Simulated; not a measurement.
# SiH4 (singlet): from Hartree-Fock to the top rungs at distance H1–H2 along a hydrogen transfer = 0.792 Å, 6-31G, part 2 of 2

Gaussian basis; 6-31G, core rule «outside noble gas», up to 5 orbitals frozen. The steps go on from the part before.

### Step 11. CCSDTQ on UHF

File in.yaml:

```yaml
crystal:
  periodic: [false, false, false]
  atoms:
    - {symbol: H, position_ang: [-2.421360, 0.054876, 0.000000]}
    - {symbol: H, position_ang: [-1.629360, 0.054876, 0.000000]}
    - {symbol: Si, position_ang: [0.094640, 0.054876, 0.000000]}
    - {symbol: H, position_ang: [0.706821, -0.819409, 1.090012]}
    - {symbol: H, position_ang: [0.706820, -0.819409, -1.090012]}
basis:
  gaussian: {orbitals: 6-31G}
magnetization: {spin_polarized: true, initial_magnetization: 0}
correlation: {method: ccsdtq, electrons: outside_noble_gas}
```

Run with:

```bash
> dft run in.yaml --threads 1 --pin off --events-out ev --progress --plain --max-ram 2393MiB
```

What it wrote:

```text
Functional definition: HF
  name "HF"
  cite "Fock, Z. Phys. 61, 126 (1930) doi:10.1007/BF01340294"
  parent pbe
  exchange = exact_x
  correlation = 0
451 factors; integrals over basis functions are off by at most 6.8e-8 eV
mean field evaluation 1: about -7919.6406 eV, gradient 5.9e0 eV
mean field evaluation 2: about -7919.6411 eV, gradient 5.9e0 eV
mean field evaluation 4: about -7920.0468 eV, gradient 2.7e-1 eV
mean field evaluation 8: about -7920.0483 eV, gradient 1.1e-6 eV
mean field evaluation 16: about -7920.1274 eV, gradient 7.4e-4 eV
mean field evaluation 32: about -7920.0483 eV, gradient 5.4e-6 eV
mean field evaluation 64: about -7918.8099 eV, gradient 1.8e0 eV
mean field evaluation 96: about -7916.5468 eV, gradient 7.8e0 eV
mean field evaluation 128: about -7918.5454 eV, gradient 2.9e-4 eV
mean field -7920.12728165 eV, -291.0593091454 hartree, gradient 9.9e-6 eV, S^2 0.381409; 5 other end points of the search recorded, 0 dependent functions left out
determinant -7920.12728165 eV, -291.0593091454 hartree, with singles and doubles -7922.58944457 eV, -291.1497919640 hartree
determinant -7918.54540858 eV, -291.0011763824 hartree, with singles and doubles -7921.13770563 eV, -291.0964415420 hartree
determinant -7920.04826212 eV, -291.0564052314 hartree, with singles and doubles -7922.62594333 eV, -291.1511332686 hartree
determinant -7920.12728165 eV, -291.0593091454 hartree, with singles and doubles -7922.61098211 eV, -291.1505834540 hartree
determinant -7920.04826212 eV, -291.0564052314 hartree, with singles and doubles -7922.62577811 eV, -291.1511271969 hartree
5 core orbitals not correlated: weight in the atoms' cores, before any rotation towards them, 1.000 or more for the frozen orbitals, at most 0.000 for the correlated occupied ones
reference -7920.04826212 eV, -291.0564052314 hartree; 4, 4 occupied and 12, 12 virtual orbitals, 451 factors
second order -1.81719326 eV of doubles, -0.00000000 eV of singles
cycle   1  -2.29228380 eV  change   -4.8e-1 eV  update   6.7e-2
cycle   2  -2.59326498 eV  change   -3.0e-1 eV  update   3.4e-2
cycle   3  -2.61229386 eV  change   -1.9e-2 eV  update   1.2e-2
cycle   4  -2.62026034 eV  change   -8.0e-3 eV  update   6.2e-3
cycle   5  -2.62118170 eV  change   -9.2e-4 eV  update   2.8e-3
cycle   6  -2.62057131 eV  change    6.1e-4 eV  update   1.1e-3
cycle   7  -2.62105387 eV  change   -4.8e-4 eV  update   5.4e-4
cycle   8  -2.62124229 eV  change   -1.9e-4 eV  update   2.5e-4
cycle   9  -2.62104337 eV  change    2.0e-4 eV  update   1.1e-4
cycle  10  -2.62107968 eV  change   -3.6e-5 eV  update   5.4e-5
cycle  11  -2.62107523 eV  change    4.5e-6 eV  update   2.7e-5
cycle  12  -2.62108365 eV  change   -8.4e-6 eV  update   1.1e-5
cycle  13  -2.62108102 eV  change    2.6e-6 eV  update   5.5e-6
cycle  14  -2.62107719 eV  change    3.8e-6 eV  update   2.7e-6
cycle  15  -2.62107765 eV  change   -4.5e-7 eV  update   8.4e-7
cycle  16  -2.62107834 eV  change   -6.9e-7 eV  update   4.0e-7
cycle  17  -2.62107860 eV  change   -2.7e-7 eV  update   1.8e-7
Total energy: -7922.66934072 eV, -291.1527280934 hartree
```

It took 23 s on 1 thread of Arm Neoverse V1, shared host.

From the report: ⟨S²⟩ of the determinant 0.000 (pure singlet: 0.00); correlation -2.6211 eV; T1 0.014; largest double amplitude 0.14.

### Step 12. CASSCF and MRCISD+Q, 2 electrons in 2 orbitals

Edit in.yaml of step 11 so:

```diff
@@ -10,3 +10,2 @@
   gaussian: {orbitals: 6-31G}
-magnetization: {spin_polarized: true, initial_magnetization: 0}
-correlation: {method: ccsdtq, electrons: outside_noble_gas}
+correlation: {method: fic_mrcisd_q, electrons: outside_noble_gas, active_space: {window: {electrons: 2, orbitals: 2}}}
```

The command is unchanged.

What it wrote:

```text
Functional definition: HF
  name "HF"
  cite "Fock, Z. Phys. 61, 126 (1930) doi:10.1007/BF01340294"
  parent pbe
  exchange = exact_x
  correlation = 0
268 factors; integrals over basis functions are off by at most 8.5e-4 eV
mean field evaluation 1: about -7919.6407 eV, gradient 8.3e0 eV
mean field evaluation 2: about -7919.6411 eV, gradient 8.3e0 eV
mean field evaluation 4: about -7920.0467 eV, gradient 3.8e-1 eV
mean field evaluation 8: about -7920.0482 eV, gradient 1.1e-6 eV
mean field -7920.04822773 eV, -291.0564039676 hartree, gradient 1.0e-6 eV, S^2 0.000000; 0 other end points of the search recorded, 0 dependent functions left out; unrestricted orbitals would lower it
reference -7920.04822773 eV, -291.0564039676 hartree; 9, 9 occupied and 12, 12 virtual orbitals, 268 factors
state -7920.56185046 eV, -291.0752792546 hartree
contracted CI cycle   1: correlation 0.00000000 eV, 0.0000000000 hartree, residual 8.89e0 eV
contracted CI cycle   2: correlation -1.80289071 eV, -0.0662550115 hartree, residual 2.23e0 eV
contracted CI cycle   3: correlation -1.92481496 eV, -0.0707356451 hartree, residual 1.14e0 eV
contracted CI cycle   4: correlation -1.96059867 eV, -0.0720506722 hartree, residual 6.36e-1 eV
contracted CI cycle   5: correlation -1.97478842 eV, -0.0725721359 hartree, residual 4.20e-1 eV
contracted CI cycle   6: correlation -1.97973156 eV, -0.0727537929 hartree, residual 2.27e-1 eV
contracted CI cycle   7: correlation -1.98110388 eV, -0.0728042246 hartree, residual 1.35e-1 eV
contracted CI cycle   8: correlation -1.98159931 eV, -0.0728224315 hartree, residual 7.07e-2 eV
contracted CI cycle   9: correlation -1.98171289 eV, -0.0728266055 hartree, residual 3.44e-2 eV
contracted CI cycle  10: correlation -1.98173746 eV, -0.0728275084 hartree, residual 1.50e-2 eV
contracted CI cycle  11: correlation -1.98174270 eV, -0.0728277008 hartree, residual 6.58e-3 eV
contracted CI cycle  12: correlation -1.98174397 eV, -0.0728277475 hartree, residual 3.72e-3 eV
contracted CI cycle  13: correlation -1.98174437 eV, -0.0728277623 hartree, residual 2.26e-3 eV
contracted CI cycle  14: correlation -1.98174451 eV, -0.0728277673 hartree, residual 1.16e-3 eV
state -7920.56185046 eV, -291.0752792546 hartree; corrected -7922.68457090 eV, -291.1532877922 hartree
Total energy: -7922.68457090 eV, -291.1532877922 hartree
```

Wall time 0.36 s (1 thread of Arm Neoverse V1, shared host).

From the report: 4 determinants; active occupations 1.97, 0.03.

### Step 13. CASSCF and NEVPT2, 2 electrons in 2 orbitals

Edit in.yaml of step 12 so:

```diff
@@ -10,2 +10,2 @@
   gaussian: {orbitals: 6-31G}
-correlation: {method: fic_mrcisd_q, electrons: outside_noble_gas, active_space: {window: {electrons: 2, orbitals: 2}}}
+correlation: {method: sc_nevpt2, electrons: outside_noble_gas, active_space: {window: {electrons: 2, orbitals: 2}}}
```

Same command.

What it wrote:

```text
Functional definition: HF
  name "HF"
  cite "Fock, Z. Phys. 61, 126 (1930) doi:10.1007/BF01340294"
  parent pbe
  exchange = exact_x
  correlation = 0
268 factors; integrals over basis functions are off by at most 8.5e-4 eV
mean field evaluation 1: about -7919.6407 eV, gradient 8.3e0 eV
mean field evaluation 2: about -7919.6411 eV, gradient 8.3e0 eV
mean field evaluation 4: about -7920.0467 eV, gradient 3.8e-1 eV
mean field evaluation 8: about -7920.0482 eV, gradient 1.1e-6 eV
mean field -7920.04822773 eV, -291.0564039676 hartree, gradient 1.0e-6 eV, S^2 0.000000; 0 other end points of the search recorded, 0 dependent functions left out; unrestricted orbitals would lower it
reference -7920.04822773 eV, -291.0564039676 hartree; 9, 9 occupied and 12, 12 virtual orbitals, 268 factors
state -7920.56185046 eV, -291.0752792546 hartree
state -7920.56185046 eV, -291.0752792546 hartree; corrected -7921.93963658 eV, -291.1259119607 hartree
Total energy: -7921.93963658 eV, -291.1259119607 hartree
```

Run time: 0.21 s. Hardware: 1 thread of Arm Neoverse V1, shared host.

From the report: 4 determinants; active occupations 1.97, 0.03.

### Step 14. CASSCF and MRCISD+Q, 8 electrons in 8 orbitals

Edit in.yaml of step 13 so:

```diff
@@ -10,2 +10,2 @@
   gaussian: {orbitals: 6-31G}
-correlation: {method: sc_nevpt2, electrons: outside_noble_gas, active_space: {window: {electrons: 2, orbitals: 2}}}
+correlation: {method: fic_mrcisd_q, electrons: outside_noble_gas, active_space: {window: {electrons: 8, orbitals: 8}, shells: [{species: H, l: s, shell: 1}, {species: Si, l: s, shell: 3}, {species: Si, l: p, shell: 3}]}}
```

Same command.

What it wrote:

```text
Functional definition: HF
  name "HF"
  cite "Fock, Z. Phys. 61, 126 (1930) doi:10.1007/BF01340294"
  parent pbe
  exchange = exact_x
  correlation = 0
451 factors; integrals over basis functions are off by at most 6.8e-8 eV
mean field evaluation 1: about -7919.6406 eV, gradient 8.3e0 eV
mean field evaluation 2: about -7919.6411 eV, gradient 8.3e0 eV
mean field evaluation 4: about -7920.0468 eV, gradient 3.8e-1 eV
mean field evaluation 8: about -7920.0483 eV, gradient 1.5e-6 eV
mean field -7920.04826212 eV, -291.0564052314 hartree, gradient 1.4e-6 eV, S^2 0.000000; 0 other end points of the search recorded, 0 dependent functions left out; unrestricted orbitals would lower it
reference -7920.04826212 eV, -291.0564052314 hartree; 9, 9 occupied and 12, 12 virtual orbitals, 451 factors
state -7921.94648797 eV, -291.1261637449 hartree
contracted CI cycle   1: correlation 0.00000000 eV, 0.0000000000 hartree, residual 5.68e0 eV
contracted CI cycle   2: correlation -0.65468401 eV, -0.0240591935 hartree, residual 1.49e0 eV
contracted CI cycle   3: correlation -0.69424755 eV, -0.0255131271 hartree, residual 3.47e-1 eV
contracted CI cycle   4: correlation -0.69645702 eV, -0.0255943234 hartree, residual 9.91e-2 eV
contracted CI cycle   5: correlation -0.69664718 eV, -0.0256013115 hartree, residual 2.56e-2 eV
contracted CI cycle   6: correlation -0.69666017 eV, -0.0256017890 hartree, residual 7.34e-3 eV
contracted CI cycle   7: correlation -0.69666120 eV, -0.0256018269 hartree, residual 2.10e-3 eV
contracted CI cycle   8: correlation -0.69666128 eV, -0.0256018299 hartree, residual 6.16e-4 eV
state -7921.94648797 eV, -291.1261637449 hartree; corrected -7922.65528477 eV, -291.1522115465 hartree
Total energy: -7922.65528477 eV, -291.1522115465 hartree
Checks for a lower state left out: starts, orbital_swaps
```

It took 3.9 s on 1 thread of Arm Neoverse V1, shared host.

From the report: 2,500 determinants; active occupations 1.98, 1.98, 1.97, 1.92, 0.07, 0.03, 0.03, 0.02.

### Step 15. CASSCF and NEVPT4(SD), 8 electrons in 8 orbitals

Edit in.yaml of step 14 so:

```diff
@@ -10,2 +10,2 @@
   gaussian: {orbitals: 6-31G}
-correlation: {method: fic_mrcisd_q, electrons: outside_noble_gas, active_space: {window: {electrons: 8, orbitals: 8}, shells: [{species: H, l: s, shell: 1}, {species: Si, l: s, shell: 3}, {species: Si, l: p, shell: 3}]}}
+correlation: {method: fic_nevpt4_sd, electrons: outside_noble_gas, active_space: {window: {electrons: 8, orbitals: 8}, shells: [{species: H, l: s, shell: 1}, {species: Si, l: s, shell: 3}, {species: Si, l: p, shell: 3}]}}
```

Same command.

What it wrote:

```text
Functional definition: HF
  name "HF"
  cite "Fock, Z. Phys. 61, 126 (1930) doi:10.1007/BF01340294"
  parent pbe
  exchange = exact_x
  correlation = 0
451 factors; integrals over basis functions are off by at most 6.8e-8 eV
mean field evaluation 1: about -7919.6406 eV, gradient 8.3e0 eV
mean field evaluation 2: about -7919.6411 eV, gradient 8.3e0 eV
mean field evaluation 4: about -7920.0468 eV, gradient 3.8e-1 eV
mean field evaluation 8: about -7920.0483 eV, gradient 1.5e-6 eV
mean field -7920.04826212 eV, -291.0564052314 hartree, gradient 1.4e-6 eV, S^2 0.000000; 0 other end points of the search recorded, 0 dependent functions left out; unrestricted orbitals would lower it
reference -7920.04826212 eV, -291.0564052314 hartree; 9, 9 occupied and 12, 12 virtual orbitals, 451 factors
state -7921.94648797 eV, -291.1261637449 hartree
state -7921.94648797 eV, -291.1261637449 hartree; corrected -7922.62594372 eV, -291.1511332829 hartree
Total energy: -7922.62594372 eV, -291.1511332829 hartree
Checks for a lower state left out: starts, orbital_swaps
```

Wall time 3.1 s (1 thread of Arm Neoverse V1, shared host).

From the report: 2,500 determinants; active occupations 1.98, 1.98, 1.97, 1.92, 0.07, 0.03, 0.03, 0.02.

### Step 16. CASSCF and NEVPT2, 8 electrons in 8 orbitals

Edit in.yaml of step 15 so:

```diff
@@ -10,2 +10,2 @@
   gaussian: {orbitals: 6-31G}
-correlation: {method: fic_nevpt4_sd, electrons: outside_noble_gas, active_space: {window: {electrons: 8, orbitals: 8}, shells: [{species: H, l: s, shell: 1}, {species: Si, l: s, shell: 3}, {species: Si, l: p, shell: 3}]}}
+correlation: {method: sc_nevpt2, electrons: outside_noble_gas, active_space: {window: {electrons: 8, orbitals: 8}, shells: [{species: H, l: s, shell: 1}, {species: Si, l: s, shell: 3}, {species: Si, l: p, shell: 3}]}}
```

The command is unchanged.

What it wrote:

```text
Functional definition: HF
  name "HF"
  cite "Fock, Z. Phys. 61, 126 (1930) doi:10.1007/BF01340294"
  parent pbe
  exchange = exact_x
  correlation = 0
451 factors; integrals over basis functions are off by at most 6.8e-8 eV
mean field evaluation 1: about -7919.6406 eV, gradient 8.3e0 eV
mean field evaluation 2: about -7919.6411 eV, gradient 8.3e0 eV
mean field evaluation 4: about -7920.0468 eV, gradient 3.8e-1 eV
mean field evaluation 8: about -7920.0483 eV, gradient 1.5e-6 eV
mean field -7920.04826212 eV, -291.0564052314 hartree, gradient 1.4e-6 eV, S^2 0.000000; 0 other end points of the search recorded, 0 dependent functions left out; unrestricted orbitals would lower it
reference -7920.04826212 eV, -291.0564052314 hartree; 9, 9 occupied and 12, 12 virtual orbitals, 451 factors
state -7921.94648797 eV, -291.1261637449 hartree
state -7921.94648797 eV, -291.1261637449 hartree; corrected -7922.45447082 eV, -291.1448317700 hartree
Total energy: -7922.45447082 eV, -291.1448317700 hartree
Checks for a lower state left out: starts, orbital_swaps
```

It took 3.6 s on 1 thread of Arm Neoverse V1, shared host.

From the report: 2,500 determinants; active occupations 1.98, 1.98, 1.97, 1.92, 0.07, 0.03, 0.03, 0.02.

### Step 17. Full CI

Edit in.yaml of step 16 so:

```diff
@@ -10,2 +10,2 @@
   gaussian: {orbitals: 6-31G}
-correlation: {method: sc_nevpt2, electrons: outside_noble_gas, active_space: {window: {electrons: 8, orbitals: 8}, shells: [{species: H, l: s, shell: 1}, {species: Si, l: s, shell: 3}, {species: Si, l: p, shell: 3}]}}
+correlation: {method: fci, electrons: outside_noble_gas}
```

The command is unchanged.

What it wrote:

```text
Functional definition: HF
  name "HF"
  cite "Fock, Z. Phys. 61, 126 (1930) doi:10.1007/BF01340294"
  parent pbe
  exchange = exact_x
  correlation = 0
451 factors; integrals over basis functions are off by at most 6.8e-8 eV
mean field evaluation 1: about -7919.6406 eV, gradient 8.3e0 eV
mean field evaluation 2: about -7919.6411 eV, gradient 8.3e0 eV
mean field evaluation 4: about -7920.0468 eV, gradient 3.8e-1 eV
mean field evaluation 8: about -7920.0483 eV, gradient 1.5e-6 eV
mean field -7920.04826212 eV, -291.0564052314 hartree, gradient 1.4e-6 eV, S^2 0.000000; 0 other end points of the search recorded, 0 dependent functions left out; unrestricted orbitals would lower it
mean field evaluation 16: about -7920.1258 eV, gradient 1.3e-1 eV
5 core orbitals not correlated: weight in the atoms' cores, before any rotation towards them, 1.000 or more for the frozen orbitals, at most 0.000 for the correlated occupied ones
reference -7920.04826212 eV, -291.0564052314 hartree; 4, 4 occupied and 12, 12 virtual orbitals, 451 factors
state -7922.66940239 eV, -291.1527303598 hartree
Total energy: -7922.66940239 eV, -291.1527303598 hartree
```

Run time: 5.5 s. Hardware: 1 thread of Arm Neoverse V1, shared host.

From the report: 1,656,848 determinants, symmetry A'.

### Step 18. How many determinants matter

Natural occupations of the FCI state about the gap (report; correlated orbitals 1 to 10): 1.976, 1.968, 1.960, 1.903, 0.080, 0.040, 0.028, 0.018, 0.008, 0.005. The count of effectively unpaired electrons, Σ n²(2 − n)², is 0.08; a single determinant of this spin has 0.

### Step 19. The ladder

The yardstick is full CI for this spin, exact in this basis with these frozen cores. Rows without a time come out of other runs: HF, MP2 and CCSD of CCSD(T), CCSDT of CCSDT(Q), CASSCF and MRCISD of the multireference runs.

Differences are taken before rounding.

| method | energy from the lowest RHF (kJ/mol) | from FCI (kJ/mol) | time |
| --- | --- | --- | --- |
| RHF | 0.0 | +252.9 |  |
| UHF | -7.6 | +245.3 | 0.74 s |
| RMP2 | -175.3 | +77.6 |  |
| CISD | -236.1 | +16.8 | 0.39 s |
| RCCSD | -248.7 | +4.2 |  |
| RCCSD(T) | -251.6 | +1.3 | 0.24 s |
| BCCD(T) | -251.6 | +1.3 | 0.24 s |
| RCCSDT | -252.6 | +0.3 |  |
| CISDTQ | -252.5 | +0.4 | 0.79 s |
| RCCSDT(Q) | -252.8 | +0.1 | 0.69 s |
| RCCSDTQ | -252.9 | 0.0 | 3.6 s |
| CASSCF pair | -49.6 | +203.3 |  |
| NEVPT2 pair | -182.5 | +70.4 | 0.21 s |
| MRCISD pair | -240.8 | +12.1 |  |
| MRCISD+Q pair | -254.4 | -1.5 | 0.36 s |
| CASSCF valence | -183.2 | +69.8 |  |
| NEVPT2 valence | -232.2 | +20.7 | 3.6 s |
| NEVPT4(SD) valence | -248.7 | +4.2 | 3.1 s |
| MRCISD valence | -250.4 | +2.5 |  |
| MRCISD+Q valence | -251.5 | +1.4 | 3.9 s |
| FCI | -252.9 | 0 | 5.5 s |

Among the levels timed on like hardware and quicker than the yardstick, those that no quicker one beats, quickest first: NEVPT2 pair (0.21 s, +70.4 kJ/mol); BCCD(T) (0.24 s, +1.3 kJ/mol); RCCSDT(Q) (0.69 s, +0.1 kJ/mol); RCCSDTQ (3.6 s, 0.0 kJ/mol). Runs this short are mostly start-up, so their order is noise.

Not comparable, so not listed: CCSD(T) on UHF; CCSDT(Q) on UHF; CCSDTQ on UHF (they don't share determinant, frozen orbitals or solution with the rows shown, or repeat one).

### Step 20. Outcome

This closing draws on all 2 parts.

| quantity | value |
| --- | --- |
| FCI below the RHF energy | -2.6212 eV |
| RMP2 from FCI | +77.6 kJ/mol |
| RCCSD from FCI | +4.2 kJ/mol |
| RCCSD(T) from FCI | +1.3 kJ/mol |
| RCCSDT(Q) from FCI | +0.1 kJ/mol |
| NEVPT2 pair from FCI | +70.4 kJ/mol |
| MRCISD+Q pair from FCI | -1.5 kJ/mol |
| NEVPT2 valence from FCI | +20.7 kJ/mol |
| levels within 1 kcal/mol (43 meV) | RCCSD(T), BCCD(T), RCCSDT, CISDTQ, RCCSDT(Q), RCCSDTQ, MRCISD+Q pair, MRCISD valence, MRCISD+Q valence |
| T1 diagnostic | 0.013 |
| effectively unpaired electrons | 0.08 |

**Reading.** RCCSD(T) misses by +1.3 kJ/mol, 0.5 % of the correlation energy. MRCISD+Q pair falls below full CI: the +Q correction isn't variational, and the cores differ from full CI's. One determinant dominates. Of the multireference levels listed MRCISD+Q valence comes nearest in total energy (+1.4 kJ/mol), which doesn't show that its space is the better one. These misses are within one basis, not against nature.
